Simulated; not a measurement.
# BH4 (doublet): PBE, BLYP, r2SCAN, B97M-V, PBE0, B3LYP, wB97M-V, B2PLYP over vertical spin and charge gaps, def2-QZVPP, part 2 of 3

Gaussian basis; def2-QZVPP, all electrons in the functionals, frozen cores in the correlation of double hybrids and RPA.

## (14) B97M-V, charge 0, doublet

in.yaml

```yaml
crystal:
  periodic: [false, false, false]
  atoms:
    - {symbol: B, position_ang: [0.000000, 0.000000, 0.000000]}
    - {symbol: H, position_ang: [0.414685, 0.812495, 0.810653]}
    - {symbol: H, position_ang: [-0.424327, -0.807694, 0.810461]}
    - {symbol: H, position_ang: [-0.412812, 0.808646, -0.815443]}
    - {symbol: H, position_ang: [0.422454, -0.813448, -0.805671]}
basis:
  gaussian: {orbitals: "def2-QZVPP.json"}
magnetization: {spin_polarized: true, initial_magnetization: 1}
hamiltonian: {xc: {name: B97M-V}}
```

On the command line:

```sh
dft run in.yaml --threads 1 --pin off --events-out ev --progress --plain --max-ram 2393MiB
```

What it wrote, shortened:

```text
Functional definition: B97M-V
  name "B97M-V"
  cite "Mardirossian & Head-Gordon, J. Chem. Phys. 142, 074111 (2015) doi:10.1063/1.4907719"
  cite "Becke, J. Chem. Phys. 107, 8554 (1997) doi:10.1063/1.475007"
  cite "Vydrov & Van Voorhis, J. Chem. Phys. 133, 244103 (2010) doi:10.1063/1.3521275"
  # Of w^i u^j: cxij and so on, Table III.
[...]
  gx(w, u) = cx00 + cx01*u + cx02*u^2 + (cx10 + cx11*u)*w
[...]
  gos(w, u) = cos00 + cos01*u + cos03*u^3 + cos10*w + cos32*w^3*u^2
[...]
      + integral(e_c_pw_mod_opposite_spin*gos(b97_w_opposite, b97_u_opposite)) + vv10(b, c)
457 factors; their error is unknown
[...]
mean field -738.92809320 eV, -27.1551065615 hartree, gradient 4.1e-5 eV, S^2 0.752636; 0 other end points of the search recorded, 0 dependent functions left out
reference -738.92816093 eV, -27.1551090505 hartree; 5, 4 occupied and 172, 173 virtual orbitals, 457 factors
Total energy: -738.92816093 eV, -27.1551090505 hartree
```

Wall time 7.5 s (1 thread of Arm Neoverse V1, shared host); peak memory 0.27 GiB.

From the report: ⟨S²⟩ of the determinant 0.753 (pure doublet: 0.75).

## (15) B97M-V, charge 0, quartet

in.yaml, as its differences from that of step 14:

```diff
@@ -10,3 +10,3 @@
   gaussian: {orbitals: "def2-QZVPP.json"}
-magnetization: {spin_polarized: true, initial_magnetization: 1}
+magnetization: {spin_polarized: true, initial_magnetization: 3}
 hamiltonian: {xc: {name: B97M-V}}
```

Same command.

What it wrote, shortened:

```text
Functional definition: B97M-V
  name "B97M-V"
  cite "Mardirossian & Head-Gordon, J. Chem. Phys. 142, 074111 (2015) doi:10.1063/1.4907719"
  cite "Becke, J. Chem. Phys. 107, 8554 (1997) doi:10.1063/1.475007"
  cite "Vydrov & Van Voorhis, J. Chem. Phys. 133, 244103 (2010) doi:10.1063/1.3521275"
  # Of w^i u^j: cxij and so on, Table III.
[...]
  gx(w, u) = cx00 + cx01*u + cx02*u^2 + (cx10 + cx11*u)*w
[...]
  gos(w, u) = cos00 + cos01*u + cos03*u^3 + cos10*w + cos32*w^3*u^2
[...]
      + integral(e_c_pw_mod_opposite_spin*gos(b97_w_opposite, b97_u_opposite)) + vv10(b, c)
457 factors; their error is unknown
[...]
mean field -730.41017466 eV, -26.8420788290 hartree, gradient 8.9e-6 eV, S^2 3.755591; 7 other end points of the search recorded, 0 dependent functions left out
reference -730.41024518 eV, -26.8420814204 hartree; 6, 3 occupied and 171, 174 virtual orbitals, 457 factors
Total energy: -730.41024518 eV, -26.8420814204 hartree
```

Run time: 55 s. Hardware: 1 thread of Arm Neoverse V1, shared host; peak memory 0.39 GiB.

From the report: ⟨S²⟩ of the determinant 3.756 (pure quartet: 3.75).

From charge 0, doublet: +8.518 eV.

## (16) B97M-V, charge 1, singlet

in.yaml, as its differences from that of step 15:

```diff
@@ -10,3 +10,4 @@
   gaussian: {orbitals: "def2-QZVPP.json"}
-magnetization: {spin_polarized: true, initial_magnetization: 3}
+total_charge: 1
+magnetization: {spin_polarized: true, initial_magnetization: 0}
 hamiltonian: {xc: {name: B97M-V}}
```

The command is unchanged.

What it wrote, shortened:

```text
Functional definition: B97M-V
  name "B97M-V"
  cite "Mardirossian & Head-Gordon, J. Chem. Phys. 142, 074111 (2015) doi:10.1063/1.4907719"
  cite "Becke, J. Chem. Phys. 107, 8554 (1997) doi:10.1063/1.475007"
  cite "Vydrov & Van Voorhis, J. Chem. Phys. 133, 244103 (2010) doi:10.1063/1.3521275"
  # Of w^i u^j: cxij and so on, Table III.
[...]
  gx(w, u) = cx00 + cx01*u + cx02*u^2 + (cx10 + cx11*u)*w
[...]
  gos(w, u) = cos00 + cos01*u + cos03*u^3 + cos10*w + cos32*w^3*u^2
[...]
      + integral(e_c_pw_mod_opposite_spin*gos(b97_w_opposite, b97_u_opposite)) + vv10(b, c)
457 factors; their error is unknown
[...]
mean field -728.06242715 eV, -26.7558006995 hartree, gradient 4.6e-6 eV, S^2 0.000000; 0 other end points of the search recorded, 0 dependent functions left out
reference -728.06247203 eV, -26.7558023486 hartree; 4, 4 occupied and 173, 173 virtual orbitals, 457 factors
Total energy: -728.06247203 eV, -26.7558023486 hartree
```

Wall time 7.5 s (1 thread of Arm Neoverse V1, shared host); peak memory 0.27 GiB.

From the report: ⟨S²⟩ of the determinant 0.000 (pure singlet: 0.00).

From charge 0, doublet: +10.866 eV.

## (17) B97M-V, charge 1, triplet

in.yaml, as its differences from that of step 16:

```diff
@@ -11,3 +11,3 @@
 total_charge: 1
-magnetization: {spin_polarized: true, initial_magnetization: 0}
+magnetization: {spin_polarized: true, initial_magnetization: 2}
 hamiltonian: {xc: {name: B97M-V}}
```

The command is unchanged.

What it wrote, shortened:

```text
Functional definition: B97M-V
  name "B97M-V"
  cite "Mardirossian & Head-Gordon, J. Chem. Phys. 142, 074111 (2015) doi:10.1063/1.4907719"
  cite "Becke, J. Chem. Phys. 107, 8554 (1997) doi:10.1063/1.475007"
  cite "Vydrov & Van Voorhis, J. Chem. Phys. 133, 244103 (2010) doi:10.1063/1.3521275"
  # Of w^i u^j: cxij and so on, Table III.
[...]
  gx(w, u) = cx00 + cx01*u + cx02*u^2 + (cx10 + cx11*u)*w
[...]
  gos(w, u) = cos00 + cos01*u + cos03*u^3 + cos10*w + cos32*w^3*u^2
[...]
      + integral(e_c_pw_mod_opposite_spin*gos(b97_w_opposite, b97_u_opposite)) + vv10(b, c)
457 factors; their error is unknown
[...]
mean field -725.67657580 eV, -26.6681222796 hartree, gradient 1.4e-5 eV, S^2 2.004274; 8 other end points of the search recorded, 0 dependent functions left out
reference -725.67662645 eV, -26.6681241408 hartree; 5, 3 occupied and 172, 174 virtual orbitals, 457 factors
Total energy: -725.67662645 eV, -26.6681241408 hartree
```

Wall time 34 s (1 thread of Arm Neoverse V1, shared host); peak memory 0.35 GiB.

From the report: ⟨S²⟩ of the determinant 2.004 (pure triplet: 2.00).

From charge 0, doublet: +13.252 eV.

## (18) PBE0, charge 0, doublet

in.yaml, as its differences from that of step 17:

```diff
@@ -10,4 +10,4 @@
   gaussian: {orbitals: "def2-QZVPP.json"}
-total_charge: 1
-magnetization: {spin_polarized: true, initial_magnetization: 2}
-hamiltonian: {xc: {name: B97M-V}}
+magnetization: {spin_polarized: true, initial_magnetization: 1}
+hamiltonian: {xc: {name: PBE0}}
+output: {orbitals: {seedname: orbitals}}
```

Same command.

What it wrote, shortened:

```text
Functional definition: PBE0
  name "PBE0"
  cite "Adamo & Barone, J. Chem. Phys. 110, 6158 (1999) doi:10.1063/1.478522"
  cite "Perdew, Burke & Ernzerhof, Phys. Rev. Lett. 77, 3865 (1996) doi:10.1103/PhysRevLett.77.3865"
  parent pbe
[...]
457 factors; their error is unknown
[...]
mean field -737.40274100 eV, -27.0990509024 hartree, gradient 1.4e-5 eV, S^2 0.754673; 0 other end points of the search recorded, 0 dependent functions left out
reference -737.40277502 eV, -27.0990521526 hartree; 5, 4 occupied and 172, 173 virtual orbitals, 457 factors
Total energy: -737.40277502 eV, -27.0990521526 hartree
```

Wall time 2.4 s (1 thread of Arm Neoverse V1, shared host).

From the report: ⟨S²⟩ of the determinant 0.755 (pure doublet: 0.75).

## (19) PBE0, charge 0, quartet

in.yaml, as its differences from that of step 18:

```diff
@@ -10,3 +10,3 @@
   gaussian: {orbitals: "def2-QZVPP.json"}
-magnetization: {spin_polarized: true, initial_magnetization: 1}
+magnetization: {spin_polarized: true, initial_magnetization: 3}
 hamiltonian: {xc: {name: PBE0}}
```

The command is unchanged.

What it wrote, shortened:

```text
Functional definition: PBE0
  name "PBE0"
  cite "Adamo & Barone, J. Chem. Phys. 110, 6158 (1999) doi:10.1063/1.478522"
  cite "Perdew, Burke & Ernzerhof, Phys. Rev. Lett. 77, 3865 (1996) doi:10.1103/PhysRevLett.77.3865"
  parent pbe
[...]
457 factors; their error is unknown
[...]
mean field -729.15694169 eV, -26.7960233669 hartree, gradient 1.7e-6 eV, S^2 3.752751; 3 other end points of the search recorded, 0 dependent functions left out
reference -729.15697943 eV, -26.7960247536 hartree; 6, 3 occupied and 171, 174 virtual orbitals, 457 factors
Total energy: -729.15697943 eV, -26.7960247536 hartree
```

Run time: 7 s. Hardware: 1 thread of Arm Neoverse V1, shared host; peak memory 0.27 GiB.

From the report: ⟨S²⟩ of the determinant 3.753 (pure quartet: 3.75).

From charge 0, doublet: +8.246 eV.

## (20) PBE0, charge 1, singlet

in.yaml, as its differences from that of step 19:

```diff
@@ -10,3 +10,4 @@
   gaussian: {orbitals: "def2-QZVPP.json"}
-magnetization: {spin_polarized: true, initial_magnetization: 3}
+total_charge: 1
+magnetization: {spin_polarized: true, initial_magnetization: 0}
 hamiltonian: {xc: {name: PBE0}}
```

Same command.

What it wrote, shortened:

```text
Functional definition: PBE0
  name "PBE0"
  cite "Adamo & Barone, J. Chem. Phys. 110, 6158 (1999) doi:10.1063/1.478522"
  cite "Perdew, Burke & Ernzerhof, Phys. Rev. Lett. 77, 3865 (1996) doi:10.1103/PhysRevLett.77.3865"
  parent pbe
[...]
457 factors; their error is unknown
[...]
mean field -726.49210803 eV, -26.6980925359 hartree, gradient 2.5e-5 eV, S^2 0.000000; 2 other end points of the search recorded, 0 dependent functions left out
reference -726.49213175 eV, -26.6980934078 hartree; 4, 4 occupied and 173, 173 virtual orbitals, 457 factors
Total energy: -726.49213175 eV, -26.6980934078 hartree
```

Wall time 3.9 s (1 thread of Arm Neoverse V1, shared host).

From the report: ⟨S²⟩ of the determinant 0.000 (pure singlet: 0.00).

From charge 0, doublet: +10.911 eV.

## (21) PBE0, charge 1, triplet

in.yaml, as its differences from that of step 20:

```diff
@@ -11,3 +11,3 @@
 total_charge: 1
-magnetization: {spin_polarized: true, initial_magnetization: 0}
+magnetization: {spin_polarized: true, initial_magnetization: 2}
 hamiltonian: {xc: {name: PBE0}}
```

The command is unchanged.

What it wrote, shortened:

```text
Functional definition: PBE0
  name "PBE0"
  cite "Adamo & Barone, J. Chem. Phys. 110, 6158 (1999) doi:10.1063/1.478522"
  cite "Perdew, Burke & Ernzerhof, Phys. Rev. Lett. 77, 3865 (1996) doi:10.1103/PhysRevLett.77.3865"
  parent pbe
[...]
457 factors; their error is unknown
[...]
mean field -724.49333905 eV, -26.6246391307 hartree, gradient 3.6e-6 eV, S^2 2.009052; 4 other end points of the search recorded, 0 dependent functions left out
reference -724.49336548 eV, -26.6246401022 hartree; 5, 3 occupied and 172, 174 virtual orbitals, 457 factors
Total energy: -724.49336548 eV, -26.6246401022 hartree
```

It took 9 s on 1 thread of Arm Neoverse V1, shared host; peak memory 0.3 GiB.

From the report: ⟨S²⟩ of the determinant 2.009 (pure triplet: 2.00).

From charge 0, doublet: +12.909 eV.

## (22) B3LYP, charge 0, doublet

in.yaml, as its differences from that of step 21:

```diff
@@ -10,5 +10,3 @@
   gaussian: {orbitals: "def2-QZVPP.json"}
-total_charge: 1
-magnetization: {spin_polarized: true, initial_magnetization: 2}
-hamiltonian: {xc: {name: PBE0}}
-output: {orbitals: {seedname: orbitals}}
+magnetization: {spin_polarized: true, initial_magnetization: 1}
+hamiltonian: {xc: {name: B3LYP}}
```

The command is unchanged.

What it wrote, shortened:

```text
Functional definition: B3LYP
  name "B3LYP"
  cite "Stephens, Devlin, Chabalowski & Frisch, J. Phys. Chem. 98, 11623 (1994) doi:10.1021/j100096a001"
  cite "Becke, Phys. Rev. A 38, 3098 (1988) doi:10.1103/PhysRevA.38.3098"
  cite "Lee, Yang & Parr, Phys. Rev. B 37, 785 (1988) doi:10.1103/PhysRevB.37.785"
  cite "Vosko, Wilk & Nusair, Can. J. Phys. 58, 1200 (1980) doi:10.1139/p80-159"
[...]
457 factors; their error is unknown
[...]
mean field -738.97807362 eV, -27.1569433081 hartree, gradient 1.9e-5 eV, S^2 0.753913; 0 other end points of the search recorded, 0 dependent functions left out
reference -738.97830122 eV, -27.1569516722 hartree; 5, 4 occupied and 172, 173 virtual orbitals, 457 factors
Total energy: -738.97830122 eV, -27.1569516722 hartree
```

Wall time 2.6 s (1 thread of Arm Neoverse V1, shared host).

From the report: ⟨S²⟩ of the determinant 0.754 (pure doublet: 0.75).

## (23) B3LYP, charge 0, quartet

in.yaml, as its differences from that of step 22:

```diff
@@ -10,3 +10,3 @@
   gaussian: {orbitals: "def2-QZVPP.json"}
-magnetization: {spin_polarized: true, initial_magnetization: 1}
+magnetization: {spin_polarized: true, initial_magnetization: 3}
 hamiltonian: {xc: {name: B3LYP}}
```

The command is unchanged.

What it wrote, shortened:

```text
Functional definition: B3LYP
  name "B3LYP"
  cite "Stephens, Devlin, Chabalowski & Frisch, J. Phys. Chem. 98, 11623 (1994) doi:10.1021/j100096a001"
  cite "Becke, Phys. Rev. A 38, 3098 (1988) doi:10.1103/PhysRevA.38.3098"
  cite "Lee, Yang & Parr, Phys. Rev. B 37, 785 (1988) doi:10.1103/PhysRevB.37.785"
  cite "Vosko, Wilk & Nusair, Can. J. Phys. 58, 1200 (1980) doi:10.1139/p80-159"
[...]
457 factors; their error is unknown
[...]
mean field -730.58088728 eV, -26.8483524020 hartree, gradient 5.5e-6 eV, S^2 3.758052; 6 other end points of the search recorded, 0 dependent functions left out
reference -730.58112745 eV, -26.8483612281 hartree; 6, 3 occupied and 171, 174 virtual orbitals, 457 factors
Total energy: -730.58112745 eV, -26.8483612281 hartree
```

Wall time 14 s (1 thread of Arm Neoverse V1, shared host); peak memory 0.3 GiB.

From the report: ⟨S²⟩ of the determinant 3.758 (pure quartet: 3.75).

From charge 0, doublet: +8.397 eV.

## (24) B3LYP, charge 1, singlet

in.yaml, as its differences from that of step 23:

```diff
@@ -10,3 +10,4 @@
   gaussian: {orbitals: "def2-QZVPP.json"}
-magnetization: {spin_polarized: true, initial_magnetization: 3}
+total_charge: 1
+magnetization: {spin_polarized: true, initial_magnetization: 0}
 hamiltonian: {xc: {name: B3LYP}}
```

Launched as before.

What it wrote, shortened:

```text
Functional definition: B3LYP
  name "B3LYP"
  cite "Stephens, Devlin, Chabalowski & Frisch, J. Phys. Chem. 98, 11623 (1994) doi:10.1021/j100096a001"
  cite "Becke, Phys. Rev. A 38, 3098 (1988) doi:10.1103/PhysRevA.38.3098"
  cite "Lee, Yang & Parr, Phys. Rev. B 37, 785 (1988) doi:10.1103/PhysRevB.37.785"
  cite "Vosko, Wilk & Nusair, Can. J. Phys. 58, 1200 (1980) doi:10.1139/p80-159"
[...]
457 factors; their error is unknown
[...]
mean field -728.05014022 eV, -26.7553491631 hartree, gradient 4.4e-5 eV, S^2 0.000000; 2 other end points of the search recorded, 0 dependent functions left out
reference -728.05032105 eV, -26.7553558084 hartree; 4, 4 occupied and 173, 173 virtual orbitals, 457 factors
Total energy: -728.05032105 eV, -26.7553558084 hartree
```

Run time: 6 s. Hardware: 1 thread of Arm Neoverse V1, shared host; peak memory 0.26 GiB.

From the report: ⟨S²⟩ of the determinant 0.000 (pure singlet: 0.00).

From charge 0, doublet: +10.928 eV.

## (25) B3LYP, charge 1, triplet

in.yaml, as its differences from that of step 24:

```diff
@@ -11,3 +11,3 @@
 total_charge: 1
-magnetization: {spin_polarized: true, initial_magnetization: 0}
+magnetization: {spin_polarized: true, initial_magnetization: 2}
 hamiltonian: {xc: {name: B3LYP}}
```

Launched as before.

What it wrote, shortened:

```text
Functional definition: B3LYP
  name "B3LYP"
  cite "Stephens, Devlin, Chabalowski & Frisch, J. Phys. Chem. 98, 11623 (1994) doi:10.1021/j100096a001"
  cite "Becke, Phys. Rev. A 38, 3098 (1988) doi:10.1103/PhysRevA.38.3098"
  cite "Lee, Yang & Parr, Phys. Rev. B 37, 785 (1988) doi:10.1103/PhysRevB.37.785"
  cite "Vosko, Wilk & Nusair, Can. J. Phys. 58, 1200 (1980) doi:10.1139/p80-159"
[...]
457 factors; their error is unknown
[...]
mean field -725.95690004 eV, -26.6784240052 hartree, gradient 1.4e-5 eV, S^2 2.007726; 4 other end points of the search recorded, 0 dependent functions left out
reference -725.95708529 eV, -26.6784308130 hartree; 5, 3 occupied and 172, 174 virtual orbitals, 457 factors
Total energy: -725.95708529 eV, -26.6784308130 hartree
```

Wall time 10 s (1 thread of Arm Neoverse V1, shared host); peak memory 0.29 GiB.

From the report: ⟨S²⟩ of the determinant 2.008 (pure triplet: 2.00).

From charge 0, doublet: +13.021 eV.

[end of part 2 of 3]
